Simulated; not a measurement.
# CH4SSi: one molecule under many settings

Aim: run CH4SSi under a spread of inputs, and see what each costs and gives.

Program: an electronic-structure code, Gaussian basis. Level of theory: the settings change from run to run. These are calculated values, not measurements.

1 further run of the same task is left out (it didn't finish).

## Step 1: The geometry

The structure was relaxed beforehand with PBE0-D4 in a triple-zeta def2 set.

7 atoms, charge 0, spin multiplicity 1.

Atoms are counted from 1 here; the program's logs count them from 0.

Bond lengths: C1–S2 1.812 Å, C1–H4 1.090 Å, C1–H5 1.090 Å, C1–H6 1.090 Å, S2–Si3 2.094 Å, Si3–H7 1.525 Å. Angles: S2–C1–H4 108.9°, S2–C1–H5 110.6°, S2–C1–H6 108.9°, H4–C1–H5 109.7°, H4–C1–H6 109.1°, H5–C1–H6 109.7°, C1–S2–Si3 103.9°, S2–Si3–H7 89.2°.

## Step 2: PBE0/6-31G*

Options: coordinates scaled by 0.92, density fitting with cc-pVTZ-jkfit.

in.yaml

```yaml
crystal:
  periodic: [false, false, false]
  atoms:
    - {symbol: C, position_ang: [-0.771664, 0.559047, -0.330485]}
    - {symbol: S, position_ang: [-0.146038, -0.729171, 0.523554]}
    - {symbol: Si, position_ang: [1.753791, -0.597978, 0.233796]}
    - {symbol: H, position_ang: [-1.270563, 1.156375, 0.301559]}
    - {symbol: H, position_ang: [-0.037074, 1.077299, -0.775779]}
    - {symbol: H, position_ang: [-1.407159, 0.211389, -1.023632]}
    - {symbol: H, position_ang: [1.935010, -1.739430, 1.028943]}
basis:
  gaussian: {orbitals: "6-31G*", fitting: {mean_field: cc-pVTZ-jkfit}}
hamiltonian: {xc: {name: PBE0}}
output: {forces: true}
```

Started as:

```sh
dft run in.yaml --threads 4 --pin off --events-out ev --progress --plain --max-ram 10444MiB
```

The program printed:

```text
Functional definition: PBE0
  name "PBE0"
  cite "Adamo & Barone, J. Chem. Phys. 110, 6158 (1999) doi:10.1063/1.478522"
  cite "Perdew, Burke & Ernzerhof, Phys. Rev. Lett. 77, 3865 (1996) doi:10.1103/PhysRevLett.77.3865"
  parent pbe
  parameter a = 0.25
  parameter kappa = 0.804
  parameter beta = 0.06672455060314922
  exchange = (1 - a)*pbe_x(kappa = kappa, mu = beta*pi^2/3) + a*exact_x
  correlation = pbe_c(beta = beta)
441 factors; integrals over basis functions are off by at most 1.5e-1 eV
mean field evaluation 1: about -19801.0823 eV, gradient 3.5e1 eV
mean field evaluation 2: about -19800.9133 eV, gradient 3.5e1 eV
mean field evaluation 4: about -19803.8280 eV, gradient 1.2e0 eV
mean field evaluation 8: about -19803.8330 eV, gradient 9.6e-3 eV
mean field -19803.83299879 eV, -727.7774391854 hartree, gradient 5.3e-5 eV, S^2 0.000000; 0 other end points of the search recorded, 0 dependent functions left out
the calculation of the forces begins
reference -19803.83301991 eV, -727.7774399617 hartree; 20, 20 occupied and 41, 41 virtual orbitals, 441 factors
Total energy: -19803.83301991 eV, -727.7774399617 hartree
Atom 0 at    -0.771664     0.559047    -0.330485 Å, force    -0.216346     0.057063    -0.018112 eV/Å
Atom 1 at    -0.146038    -0.729171     0.523554 Å, force    -2.533193    -3.628817     2.849505 eV/Å
Atom 2 at     1.753791    -0.597978     0.233796 Å, force     4.153048     1.968503    -1.832523 eV/Å
Atom 3 at    -1.270563     1.156375     0.301559 Å, force    -2.114487     2.571523     2.370290 eV/Å
Atom 4 at    -0.037074     1.077299    -0.775779 Å, force     2.789408     2.267705    -1.904591 eV/Å
Atom 5 at    -1.407159     0.211389    -1.023632 Å, force    -2.655684    -1.170471    -2.877763 eV/Å
Atom 6 at     1.935010    -1.739430     1.028943 Å, force     0.577254    -2.065507     1.413194 eV/Å
Dipole moment:    -0.275060     0.170762    -0.093378 e Å
```

It took 0.45 s on 4 threads of Arm Neoverse V1, shared host.

Largest force 5.264 eV/Å, dipole 1.62 D.

## Step 3: B3LYP/x2c-TZVPPall

This run has charge -1, multiplicity 2, atoms shaken by 0.08 Å, density fitting with cc-pVTZ-jkfit.

in.yaml

```yaml
crystal:
  periodic: [false, false, false]
  atoms:
    - {symbol: C, position_ang: [-0.899908, 0.676146, -0.315329]}
    - {symbol: S, position_ang: [-0.158820, -0.740308, 0.645710]}
    - {symbol: Si, position_ang: [1.999469, -0.755735, 0.341874]}
    - {symbol: H, position_ang: [-1.520091, 1.255149, 0.253824]}
    - {symbol: H, position_ang: [-0.006785, 1.276129, -0.894098]}
    - {symbol: H, position_ang: [-1.553970, 0.208663, -1.115315]}
    - {symbol: H, position_ang: [2.073674, -1.848610, 1.147207]}
basis:
  gaussian: {orbitals: x2c-TZVPPall, fitting: {mean_field: cc-pVTZ-jkfit}}
total_charge: -1
magnetization: {spin_polarized: true, initial_magnetization: 1}
hamiltonian: {xc: {name: B3LYP}}
output: {forces: true}
```

The command is unchanged.

The program printed, shortened:

```text
Functional definition: B3LYP
  name "B3LYP"
  cite "Stephens, Devlin, Chabalowski & Frisch, J. Phys. Chem. 98, 11623 (1994) doi:10.1021/j100096a001"
  cite "Becke, Phys. Rev. A 38, 3098 (1988) doi:10.1103/PhysRevA.38.3098"
  cite "Lee, Yang & Parr, Phys. Rev. B 37, 785 (1988) doi:10.1103/PhysRevB.37.785"
  cite "Vosko, Wilk & Nusair, Can. J. Phys. 58, 1200 (1980) doi:10.1139/p80-159"
[...]
441 factors; integrals over basis functions are off by at most 1.3e0 eV
[...]
mean field -19863.28687107 eV, -729.9623286926 hartree, gradient 1.9e-5 eV, S^2 0.755662; 0 other end points of the search recorded, 0 dependent functions left out
[...]
reference -19863.28711555 eV, -729.9623376768 hartree; 21, 20 occupied and 150, 151 virtual orbitals, 441 factors
Total energy: -19863.28711555 eV, -729.9623376768 hartree
Relativity: scalar
Atom 0 at    -0.899908     0.676146    -0.315329 Å, force     3.156729    -1.746744    -3.782145 eV/Å
Atom 1 at    -0.158820    -0.740308     0.645710 Å, force    -1.349353     0.344653     0.220290 eV/Å
Atom 2 at     1.999469    -0.755735     0.341874 Å, force     0.721918     3.146518    -2.445268 eV/Å
Atom 3 at    -1.520091     1.255149     0.253824 Å, force    -1.180723     1.783228     1.664261 eV/Å
Atom 4 at    -0.006785     1.276129    -0.894098 Å, force    -2.249305    -1.173921     1.548257 eV/Å
Atom 5 at    -1.553970     0.208663    -1.115315 Å, force     0.752936     0.580455     0.637555 eV/Å
Atom 6 at     2.073674    -1.848610     1.147207 Å, force     0.147798    -2.934190     2.157050 eV/Å
Dipole moment:    -0.900751     0.296930    -0.094634 e Å
```

Wall time 2.2 s (4 threads of Arm Neoverse V1, shared host); peak memory 0.25 GiB.

Largest force 5.227 eV/Å, ⟨S²⟩ 0.756.

## Step 4: HF/aug-cc-pVDZ

in.yaml

```yaml
crystal:
  periodic: [false, false, false]
  atoms:
    - {symbol: C, position_ang: [-0.838765, 0.607660, -0.359223]}
    - {symbol: S, position_ang: [-0.158737, -0.792577, 0.569081]}
    - {symbol: Si, position_ang: [1.906295, -0.649977, 0.254126]}
    - {symbol: H, position_ang: [-1.381047, 1.256930, 0.327781]}
    - {symbol: H, position_ang: [-0.040297, 1.170978, -0.843238]}
    - {symbol: H, position_ang: [-1.529521, 0.229771, -1.112643]}
    - {symbol: H, position_ang: [2.103272, -1.890684, 1.118416]}
basis:
  gaussian: {orbitals: aug-cc-pVDZ}
hamiltonian: {xc: {name: HF}}
output: {forces: true}
```

Same command.

The program printed, shortened:

```text
Functional definition: HF
  name "HF"
  cite "Fock, Z. Phys. 61, 126 (1930) doi:10.1007/BF01340294"
  parent pbe
[...]
1132 factors; integrals over basis functions are off by at most 7.4e-4 eV
[...]
mean field -19773.06538185 eV, -726.6467501180 hartree, gradient 1.8e-5 eV, S^2 0.000000; 0 other end points of the search recorded, 0 dependent functions left out
[...]
reference -19773.06538185 eV, -726.6467501180 hartree; 20, 20 occupied and 93, 93 virtual orbitals, 1132 factors
Total energy: -19773.06538185 eV, -726.6467501180 hartree
Atom 0 at    -0.838765     0.607660    -0.359223 Å, force    -0.268977     0.345151    -0.218527 eV/Å
Atom 1 at    -0.158737    -0.792577     0.569081 Å, force    -0.459597    -0.182352     0.177647 eV/Å
Atom 2 at     1.906295    -0.649977     0.254126 Å, force     0.548477    -0.243245     0.116750 eV/Å
Atom 3 at    -1.381047     1.256930     0.327781 Å, force     0.047129    -0.026062    -0.079209 eV/Å
Atom 4 at    -0.040297     1.170978    -0.843238 Å, force    -0.130990    -0.030140     0.035071 eV/Å
Atom 5 at    -1.529521     0.229771    -1.112643 Å, force     0.059507     0.061405     0.042964 eV/Å
Atom 6 at     2.103272    -1.890684     1.118416 Å, force     0.204451     0.075243    -0.074695 eV/Å
Dipole moment:    -0.116678     0.214567    -0.140967 e Å
```

Wall time 0.85 s (4 threads of Arm Neoverse V1, shared host).

Largest force 0.611 eV/Å, dipole 1.35 D.

## Step 5: B3LYP5/def2-mTZVP

Options: unrestricted orbitals, atoms shaken by 0.03 Å, density fitting with def2-universal-jkfit.

in.yaml

```yaml
crystal:
  periodic: [false, false, false]
  atoms:
    - {symbol: C, position_ang: [-0.820819, 0.675851, -0.300963]}
    - {symbol: S, position_ang: [-0.162385, -0.843922, 0.588832]}
    - {symbol: Si, position_ang: [1.922217, -0.677285, 0.275640]}
    - {symbol: H, position_ang: [-1.355076, 1.245477, 0.332171]}
    - {symbol: H, position_ang: [0.012700, 1.174038, -0.854071]}
    - {symbol: H, position_ang: [-1.506108, 0.214230, -1.149192]}
    - {symbol: H, position_ang: [2.094391, -1.852126, 1.099985]}
basis:
  gaussian: {orbitals: def2-mTZVP, fitting: {mean_field: def2-universal-jkfit}}
magnetization: {spin_polarized: true, initial_magnetization: 0}
hamiltonian: {xc: {name: B3LYP5}}
```

Same command.

The program printed, shortened:

```text
Functional definition: B3LYP5
  name "B3LYP5"
  cite "Stephens, Devlin, Chabalowski & Frisch, J. Phys. Chem. 98, 11623 (1994) doi:10.1021/j100096a001"
  cite "Becke, Phys. Rev. A 38, 3098 (1988) doi:10.1103/PhysRevA.38.3098"
  cite "Lee, Yang & Parr, Phys. Rev. B 37, 785 (1988) doi:10.1103/PhysRevB.37.785"
  cite "Vosko, Wilk & Nusair, Can. J. Phys. 58, 1200 (1980) doi:10.1139/p80-159"
[...]
403 factors; integrals over basis functions are off by at most 6.0e-1 eV
[...]
mean field -19811.73760741 eV, -728.0679281943 hartree, gradient 2.4e-5 eV, S^2 0.000000; 1 other end points of the search recorded, 0 dependent functions left out
reference -19811.73784365 eV, -728.0679368758 hartree; 20, 20 occupied and 55, 55 virtual orbitals, 403 factors
Total energy: -19811.73784365 eV, -728.0679368758 hartree
```

It took 0.9 s on 4 threads of Arm Neoverse V1, shared host.

⟨S²⟩ 0.000.

## Step 6: SPW92/def2-mTZVP

This run has high accuracy, the search for lower states set to off.

in.yaml

```yaml
crystal:
  periodic: [false, false, false]
  atoms:
    - {symbol: C, position_ang: [-0.838765, 0.607660, -0.359223]}
    - {symbol: S, position_ang: [-0.158737, -0.792577, 0.569081]}
    - {symbol: Si, position_ang: [1.906295, -0.649977, 0.254126]}
    - {symbol: H, position_ang: [-1.381047, 1.256930, 0.327781]}
    - {symbol: H, position_ang: [-0.040297, 1.170978, -0.843238]}
    - {symbol: H, position_ang: [-1.529521, 0.229771, -1.112643]}
    - {symbol: H, position_ang: [2.103272, -1.890684, 1.118416]}
basis:
  gaussian: {orbitals: def2-mTZVP}
hamiltonian: {xc: {name: SPW92}}
accuracy: high
scf: {lower_state_search: off}
output: {forces: true}
```

The command is unchanged.

The program printed, shortened:

```text
Functional definition: SPW92
  name "SPW92"
  cite "Dirac, Proc. Camb. Phil. Soc. 26, 376 (1930) doi:10.1017/S0305004100016108"
  cite "Slater, Phys. Rev. 81, 385 (1951) doi:10.1103/PhysRev.81.385"
  cite "Perdew & Wang, Phys. Rev. B 45, 13244 (1992) doi:10.1103/PhysRevB.45.13244"
[...]
1502 factors; integrals over basis functions are off by at most 3.9e-9 eV
[...]
mean field -19735.62692871 eV, -725.2709123416 hartree, gradient 6.8e-8 eV, S^2 0.000000; 0 other end points of the search recorded, 0 dependent functions left out
[...]
reference -19735.62693189 eV, -725.2709124587 hartree; 20, 20 occupied and 55, 55 virtual orbitals, 1502 factors
Total energy: -19735.62693189 eV, -725.2709124587 hartree
Atom 0 at    -0.838765     0.607660    -0.359223 Å, force     0.114422    -0.200598     0.131198 eV/Å
Atom 1 at    -0.158737    -0.792577     0.569081 Å, force    -0.110714    -0.178403     0.138734 eV/Å
Atom 2 at     1.906295    -0.649977     0.254126 Å, force     0.149951     0.233124    -0.181751 eV/Å
Atom 3 at    -1.381047     1.256930     0.327781 Å, force    -0.168214     0.197649     0.168929 eV/Å
Atom 4 at    -0.040297     1.170978    -0.843238 Å, force     0.238715     0.199558    -0.166881 eV/Å
Atom 5 at    -1.529521     0.229771    -1.112643 Å, force    -0.208107    -0.076825    -0.216376 eV/Å
Atom 6 at     2.103272    -1.890684     1.118416 Å, force    -0.016053    -0.174505     0.126147 eV/Å
Dipole moment:    -0.178006     0.225625    -0.142519 e Å
Checks for a lower state left out: stability, starts, cluster_reference, orbital_swaps, neighbouring_geometries, increment
```

Run time: 1.1 s. Hardware: 4 threads of Arm Neoverse V1, shared host.

Largest force 0.353 eV/Å, dipole 1.54 D.

## Step 7: B3LYP5/def2-SVPD

This run has atoms shaken by 0.15 Å.

in.yaml

```yaml
crystal:
  periodic: [false, false, false]
  atoms:
    - {symbol: C, position_ang: [-0.829844, 0.844274, -0.264806]}
    - {symbol: S, position_ang: [-0.259913, -0.998502, 0.695199]}
    - {symbol: Si, position_ang: [1.550130, -0.486722, 0.389526]}
    - {symbol: H, position_ang: [-1.642615, 1.185864, 0.280058]}
    - {symbol: H, position_ang: [-0.281126, 1.278265, -0.948600]}
    - {symbol: H, position_ang: [-1.585349, -0.063064, -0.959746]}
    - {symbol: H, position_ang: [2.170403, -2.008668, 1.225871]}
basis:
  gaussian: {orbitals: def2-SVPD}
hamiltonian: {xc: {name: B3LYP5}}
output: {forces: true}
```

Launched as before.

The program printed, shortened:

```text
Functional definition: B3LYP5
  name "B3LYP5"
  cite "Stephens, Devlin, Chabalowski & Frisch, J. Phys. Chem. 98, 11623 (1994) doi:10.1021/j100096a001"
  cite "Becke, Phys. Rev. A 38, 3098 (1988) doi:10.1103/PhysRevA.38.3098"
  cite "Lee, Yang & Parr, Phys. Rev. B 37, 785 (1988) doi:10.1103/PhysRevB.37.785"
  cite "Vosko, Wilk & Nusair, Can. J. Phys. 58, 1200 (1980) doi:10.1139/p80-159"
[...]
994 factors; integrals over basis functions are off by at most 8.9e-4 eV
[...]
mean field -19801.50958257 eV, -727.6920552142 hartree, gradient 3.4e-5 eV, S^2 0.000000; 0 other end points of the search recorded, 0 dependent functions left out
[...]
reference -19801.50983777 eV, -727.6920645927 hartree; 20, 20 occupied and 83, 83 virtual orbitals, 994 factors
Total energy: -19801.50983777 eV, -727.6920645927 hartree
Atom 0 at    -0.829844     0.844274    -0.264806 Å, force    -5.964694    -9.571202     0.932079 eV/Å
Atom 1 at    -0.259913    -0.998502     0.695199 Å, force    -4.618008     1.479674     0.003798 eV/Å
Atom 2 at     1.550130    -0.486722     0.389526 Å, force     6.560536    -1.016398     0.587463 eV/Å
Atom 3 at    -1.642615     1.185864     0.280058 Å, force    -1.023083     1.692185     1.519197 eV/Å
Atom 4 at    -0.281126     1.278265    -0.948600 Å, force     3.710284     2.554548    -3.189350 eV/Å
Atom 5 at    -1.585349    -0.063064    -0.959746 Å, force     1.974381     3.185517     1.175867 eV/Å
Atom 6 at     2.170403    -2.008668     1.225871 Å, force    -0.639416     1.675676    -1.029054 eV/Å
Dipole moment:    -0.403624     0.324535    -0.193264 e Å
```

Wall time 1.1 s (4 threads of Arm Neoverse V1, shared host).

Largest force 11.316 eV/Å, dipole 2.66 D.

## Step 8: PBEsol/6-31G*

in.yaml

```yaml
crystal:
  periodic: [false, false, false]
  atoms:
    - {symbol: C, position_ang: [-0.838765, 0.607660, -0.359223]}
    - {symbol: S, position_ang: [-0.158737, -0.792577, 0.569081]}
    - {symbol: Si, position_ang: [1.906295, -0.649977, 0.254126]}
    - {symbol: H, position_ang: [-1.381047, 1.256930, 0.327781]}
    - {symbol: H, position_ang: [-0.040297, 1.170978, -0.843238]}
    - {symbol: H, position_ang: [-1.529521, 0.229771, -1.112643]}
    - {symbol: H, position_ang: [2.103272, -1.890684, 1.118416]}
basis:
  gaussian: {orbitals: "6-31G*"}
hamiltonian: {xc: {name: PBEsol}}
output: {forces: true}
```

The command is unchanged.

The program printed, shortened:

```text
Functional definition: PBEsol
  name "PBEsol"
  cite "Perdew et al., Phys. Rev. Lett. 100, 136406 (2008) doi:10.1103/PhysRevLett.100.136406"
  cite "Perdew, Burke & Ernzerhof, Phys. Rev. Lett. 77, 3865 (1996) doi:10.1103/PhysRevLett.77.3865"
  parent pbesol
[...]
759 factors; their error is unknown
[...]
mean field -19766.59713435 eV, -726.4090464064 hartree, gradient 3.8e-5 eV, S^2 0.000000; 0 other end points of the search recorded, 0 dependent functions left out
[...]
reference -19766.59716286 eV, -726.4090474543 hartree; 20, 20 occupied and 41, 41 virtual orbitals, 759 factors
Total energy: -19766.59716286 eV, -726.4090474543 hartree
Atom 0 at    -0.838765     0.607660    -0.359223 Å, force     0.059958    -0.121031     0.080081 eV/Å
Atom 1 at    -0.158737    -0.792577     0.569081 Å, force    -0.244029    -0.334854     0.264073 eV/Å
Atom 2 at     1.906295    -0.649977     0.254126 Å, force     0.373973     0.285251    -0.242051 eV/Å
Atom 3 at    -1.381047     1.256930     0.327781 Å, force    -0.237785     0.283404     0.272180 eV/Å
Atom 4 at    -0.040297     1.170978    -0.843238 Å, force     0.330141     0.279706    -0.233452 eV/Å
Atom 5 at    -1.529521     0.229771    -1.112643 Å, force    -0.299025    -0.138676    -0.320128 eV/Å
Atom 6 at     2.103272    -1.890684     1.118416 Å, force     0.016767    -0.253800     0.179296 eV/Å
Dipole moment:    -0.201868     0.208512    -0.127856 e Å
```

Wall time 0.5 s (4 threads of Arm Neoverse V1, shared host).

Largest force 0.529 eV/Å, dipole 1.52 D.

## Step 9: B3LYP/def2-mTZVPP

Options: charge -1, multiplicity 2, a point charge of -1.00 e beside it, D3(BJ) with three-body dispersion.

in.yaml: that of step 8 with these lines changed.

```diff
@@ -11,4 +11,6 @@
 basis:
-  gaussian: {orbitals: "6-31G*"}
-hamiltonian: {xc: {name: PBEsol}}
+  gaussian: {orbitals: def2-mTZVPP, point_charges: [{charge: -1.00, position_ang: [6.207, 0.203, 0.119]}]}
+total_charge: -1
+magnetization: {spin_polarized: true, initial_magnetization: 1}
+hamiltonian: {xc: {name: B3LYP}, dispersion: d3bjatm}
 output: {forces: true}
```

The command is unchanged.

The program printed, shortened:

```text
Functional definition: B3LYP
  name "B3LYP"
  cite "Stephens, Devlin, Chabalowski & Frisch, J. Phys. Chem. 98, 11623 (1994) doi:10.1021/j100096a001"
  cite "Becke, Phys. Rev. A 38, 3098 (1988) doi:10.1103/PhysRevA.38.3098"
  cite "Lee, Yang & Parr, Phys. Rev. B 37, 785 (1988) doi:10.1103/PhysRevB.37.785"
  cite "Vosko, Wilk & Nusair, Can. J. Phys. 58, 1200 (1980) doi:10.1139/p80-159"
[...]
864 factors; integrals over basis functions are off by at most 8.7e-4 eV
[...]
mean field -19813.91061000 eV, -728.1477845664 hartree, gradient 5.4e-5 eV, S^2 0.754988; 0 other end points of the search recorded, 0 dependent functions left out
[...]
reference -19813.91085110 eV, -728.1477934267 hartree; 21, 20 occupied and 72, 73 virtual orbitals, 864 factors
Total energy: -19814.20047968 eV, -728.1584370807 hartree
Atom 0 at    -0.838765     0.607660    -0.359223 Å, force    -0.254003     0.166277    -0.096926 eV/Å
Atom 1 at    -0.158737    -0.792577     0.569081 Å, force    -2.613843    -0.865678     0.859726 eV/Å
Atom 2 at     1.906295    -0.649977     0.254126 Å, force     2.412334     0.465193    -0.663601 eV/Å
Atom 3 at    -1.381047     1.256930     0.327781 Å, force    -0.087898     0.204267    -0.042148 eV/Å
Atom 4 at    -0.040297     1.170978    -0.843238 Å, force     0.143046     0.014913    -0.019729 eV/Å
Atom 5 at    -1.529521     0.229771    -1.112643 Å, force    -0.105184     0.115565    -0.168698 eV/Å
Atom 6 at     2.103272    -1.890684     1.118416 Å, force     0.001759    -0.165681     0.137919 eV/Å
Dipole moment:    -0.509198     0.341553    -0.129772 e Å
```

Wall time 1.6 s (4 threads of Arm Neoverse V1, shared host).

Largest force 2.885 eV/Å, ⟨S²⟩ 0.755.

## Step 10: B97/6-31++G**

in.yaml: that of step 9 with these lines changed.

```diff
@@ -11,6 +11,4 @@
 basis:
-  gaussian: {orbitals: def2-mTZVPP, point_charges: [{charge: -1.00, position_ang: [6.207, 0.203, 0.119]}]}
-total_charge: -1
-magnetization: {spin_polarized: true, initial_magnetization: 1}
-hamiltonian: {xc: {name: B3LYP}, dispersion: d3bjatm}
+  gaussian: {orbitals: "6-31++G**"}
+hamiltonian: {xc: {name: B97}}
 output: {forces: true}
```

Same command.

The program printed, shortened:

```text
Functional definition: B97
  name "B97"
  cite "Becke, J. Chem. Phys. 107, 8554 (1997) doi:10.1063/1.475007"
[...]
      + integral(e_c_pw_opposite_spin*poly(b97_u_opposite, cos0, cos1, cos2))
785 factors; integrals over basis functions are off by at most 1.1e-3 eV
[...]
mean field -19811.09390286 eV, -728.0442724884 hartree, gradient 2.4e-5 eV, S^2 0.000000; 0 other end points of the search recorded, 0 dependent functions left out
[...]
reference -19811.09394944 eV, -728.0442742003 hartree; 20, 20 occupied and 69, 69 virtual orbitals, 785 factors
Total energy: -19811.09394944 eV, -728.0442742003 hartree
Atom 0 at    -0.838765     0.607660    -0.359223 Å, force    -0.188188     0.309437    -0.201320 eV/Å
Atom 1 at    -0.158737    -0.792577     0.569081 Å, force    -0.249579    -0.480800     0.368745 eV/Å
Atom 2 at     1.906295    -0.649977     0.254126 Å, force     0.490273    -0.020250    -0.036237 eV/Å
Atom 3 at    -1.381047     1.256930     0.327781 Å, force    -0.081865     0.106714     0.063775 eV/Å
Atom 4 at    -0.040297     1.170978    -0.843238 Å, force     0.069144     0.122727    -0.094592 eV/Å
Atom 5 at    -1.529521     0.229771    -1.112643 Å, force    -0.099914    -0.016495    -0.109439 eV/Å
Atom 6 at     2.103272    -1.890684     1.118416 Å, force     0.060129    -0.021333     0.009067 eV/Å
Dipole moment:    -0.147303     0.221660    -0.142862 e Å
```

Run time: 2.1 s. Hardware: 4 threads of Arm Neoverse V1, shared host.

Largest force 0.655 eV/Å, dipole 1.45 D.

## Step 11: All runs side by side

```csv
level,charge,multiplicity,geometry,functions,energy (eV),time
PBE0/6-31G*,0,1,scaled,61,-19803.833,0.45 s
B3LYP/x2c-TZVPPall,-1,2,shaken,171,-19863.287,2.2 s
HF/aug-cc-pVDZ,0,1,relaxed,113,-19773.065,0.85 s
B3LYP5/def2-mTZVP,0,1,shaken,75,-19811.738,0.9 s
SPW92/def2-mTZVP,0,1,relaxed,75,-19735.627,1.1 s
B3LYP5/def2-SVPD,0,1,shaken,103,-19801.510,1.1 s
PBEsol/6-31G*,0,1,relaxed,61,-19766.597,0.5 s
B3LYP/def2-mTZVPP,-1,2,"relaxed, point charge",93,-19814.200,1.6 s
B97/6-31++G**,0,1,relaxed,89,-19811.094,2.1 s
```

## Step 12: Results

| quantity | value |
| --- | --- |
| runs | 9 |
| quickest | PBE0/6-31G*, 0.45 s |
| slowest | B3LYP/x2c-TZVPPall, 2.2 s |
| spread of total energies, same state and geometry | 75.5 eV |
| dipole, same state and geometry | 1.35 to 1.54 D |

**Reading.** B3LYP/x2c-TZVPPall took 5 times as long as PBE0/6-31G*. The jobs differ in tasks and options as well as level. Total energies at one charge and spin differ by 75 eV between levels, so only differences within one level mean anything. At the PBE0-D4/def2-TZVP geometry and in the same state, runs without warnings or point charges leave forces up to 0.66 eV/Å (B97/6-31++G**), against 11.3 eV/Å where the atoms were moved. At that geometry and state the dipole changes by 14 % between the lowest and highest value.
